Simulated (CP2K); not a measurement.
# ClNO (SMILES O=NCl) at AM1

What is the vertical ionisation energy of ClNO at AM1? 

The results are computed with CP2K 2026.2.

**Measured values to compare with.**

From NIST CCCBDB, for the gas: dipole moment 1.9 D.

How close the calculation comes is told at the end.

### 1 The structure to begin with

ClNO has 3 atoms, charge 0, and is taken as a singlet. As SMILES, `O=NCl`. The shape is that of a PBE0-D4/def2-TZVP optimisation.

Bond lengths: O1–N2 1.127 Å, N2–Cl3 1.944 Å. Angles: O1–N2–Cl3 113.9°.

### 2 A single-point energy at AM1

The input, mol.inp:

```
&GLOBAL
   PROJECT_NAME mol
   RUN_TYPE ENERGY
   PRINT_LEVEL MEDIUM
&END GLOBAL

&FORCE_EVAL
   METHOD QUICKSTEP
   &DFT
      CHARGE 0
      MULTIPLICITY 1
      ! Quickstep
      &QS
         METHOD AM1
         EPS_DEFAULT 1.0E-10
         &SE
            &COULOMB
               CUTOFF [angstrom] 50
               RC_RANGE [angstrom] 0
            &END COULOMB
            &EXCHANGE
               CUTOFF [angstrom] 50
               RC_RANGE [angstrom] 0
            &END EXCHANGE
         &END SE
      &END QS
      ! cluster boundary conditions
      &POISSON
         PERIODIC NONE
         POISSON_SOLVER ANALYTIC
      &END POISSON
      ! self-consistent field
      &SCF
         SCF_GUESS ATOMIC
         EPS_SCF 1.0E-06
         MAX_SCF 150
         ADDED_MOS 2
         &DIAGONALIZATION
            ALGORITHM STANDARD
         &END DIAGONALIZATION
         &MIXING
            METHOD DIRECT_P_MIXING
            ALPHA 0.4
         &END MIXING
      &END SCF
      ! extra output
      &PRINT
         &MOMENTS
            PERIODIC F
            REFERENCE COM
            MAX_MOMENT 1
         &END MOMENTS
         &MO ON
            ENERGIES T
            OCCUPATION_NUMBERS T
            NDIGITS 6
            &EACH
               QS_SCF 0
            &END EACH
            ADD_LAST NUMERIC
         &END MO
         &HIRSHFELD OFF
         &END HIRSHFELD
      &END PRINT
   &END DFT
   &SUBSYS
      ! box in angstrom
      &CELL
         ABC [angstrom] 12.1 11.5 11
         PERIODIC NONE
      &END CELL
      &COORD
         UNIT bohr
         O      1.8898773    -0.6393510     0.9710925
         N      0.0983602    -1.1329853    -0.0677278
         Cl    -1.9882375     1.7723741    -0.9033647
      &END COORD
      &TOPOLOGY
         &CENTER_COORDINATES
         &END CENTER_COORDINATES
      &END TOPOLOGY
   &END SUBSYS
&END FORCE_EVAL
```

Run with:

```console
$ OMP_NUM_THREADS=1 cp2k.psmp -i mol.inp > mol.out 2>&1
```

Standard output:

```text
CP2K| version string:                                       CP2K version 2026.2
 CP2K| Input file name                                                   mol.inp

[... 168 lines left out ...]
  *** SCF run converged in    16 steps ***
[... 9 lines left out ...]
  Heat of formation [kcal/mol]:                                14.42851908073269
[... 22 lines left out ...]
 SE_DIPOLE| Moment [a.u.]          -0.61215286       0.68144256      -0.26353469
[... 1 line left out ...]
 SE_DIPOLE| Derivative [a.u.]       0.00000000       0.00000000       0.00000000
[... 34 lines left out ...]
 -------------------------------------------------------------------------------
```

Run time: 0.9 s. Hardware: 1 thread of Intel Xeon 6975P-C (Granite Rapids), shared host; peak memory 0.18 GiB.

### 3 The doublet cation, same level

The input, qs.inp:

```
&global
  project_name qs
  run_type ENERGY
  print_level MEDIUM
&end global

&force_eval
  method Quickstep
  &dft
    charge 1
    multiplicity 2
    unrestricted_kohn_sham T
    &qs
      method AM1
      eps_default 1.0E-10
      &se
        &coulomb
          cutoff [angstrom] 50
          rc_range [angstrom] 0
        &end coulomb
        &exchange
          cutoff [angstrom] 50
          rc_range [angstrom] 0
        &end exchange
      &end se
    &end qs
    ! cluster boundary conditions
    &poisson
      periodic NONE
      poisson_solver ANALYTIC
    &end poisson
    ! self-consistent field
    &scf
      scf_guess ATOMIC
      eps_scf 1.0E-06
      max_scf 150
      added_mos 2
      &diagonalization
        algorithm STANDARD
      &end diagonalization
      &mixing
        method DIRECT_P_MIXING
        alpha 0.4
      &end mixing
    &end scf
    ! extra output
    &print
      &moments
        periodic F
        reference COM
        max_moment 1
      &end moments
      &mo ON
        energies T
        occupation_numbers T
        ndigits 6
        &each
          qs_scf 0
        &end each
        add_last NUMERIC
      &end mo
      &hirshfeld OFF
      &end hirshfeld
    &end print
  &end dft
  ! atoms, cell and kinds
  &subsys
    &cell
      abc [angstrom] 12.1 11.5 11
      periodic NONE
    &end cell
    &coord
      UNIT bohr
      O      1.8898773    -0.6393510     0.9710925
      N      0.0983602    -1.1329853    -0.0677278
      Cl    -1.9882375     1.7723741    -0.9033647
    &end coord
    &topology
      &center_coordinates
      &end center_coordinates
    &end topology
  &end subsys
&end force_eval
```

Run with:

```console
$ OMP_NUM_THREADS=1 cp2k.psmp qs.inp > qs.out
```

Standard output:

```text
CP2K| version string:                                       CP2K version 2026.2
 CP2K| Input file name                                                    qs.inp

[... 208 lines left out ...]
  *** SCF run converged in    48 steps ***
[... 9 lines left out ...]
  Heat of formation [kcal/mol]:                               269.59383720957811
[... 34 lines left out ...]
 SE_DIPOLE| Moment [a.u.]          -0.31426235       0.38768316      -0.13122092
[... 1 line left out ...]
 SE_DIPOLE| Derivative [a.u.]       0.00000000       0.00000000       0.00000000
[... 34 lines left out ...]
 -------------------------------------------------------------------------------
```

Wall time 0.94 s (1 thread of Intel Xeon 6975P-C (Granite Rapids), shared host); peak memory 0.18 GiB.

### 4 Outcome

Level: AM1.

| quantity | value |
| --- | --- |
| singlet ClNO: total energy | -33.03103 Eh |
| singlet ClNO: dipole moment | 2.42 D |
| singlet ClNO: HOMO energy | -11.57 eV |
| singlet ClNO: LUMO energy | -1.45 eV |
| singlet ClNO: HOMO–LUMO gap | 10.12 eV |
| singlet ClNO: heat of formation | 14.4 kcal/mol |
| doublet cation: total energy | -32.62440 Eh |
| doublet cation: HOMO energy (highest over α and β) | -19.13 eV |
| doublet cation: LUMO energy (lowest over α and β) | -10.44 eV |
| doublet cation: heat of formation | 269.6 kcal/mol |
| vertical ionisation energy (to the doublet cation) | 11.065 eV |

**Reading.** The vertical ionisation energy comes to 11.07 eV (1068 kJ/mol). Mulliken charges (singlet ClNO) run from -0.30 on Cl3 to +0.36 on N2. The measured dipole moment is 1.90 D (NIST CCCBDB); the computed value is 0.52 D (28 %) too high. Mulliken charges (doublet cation) run from +0.17 on O1 to +0.46 on N2.
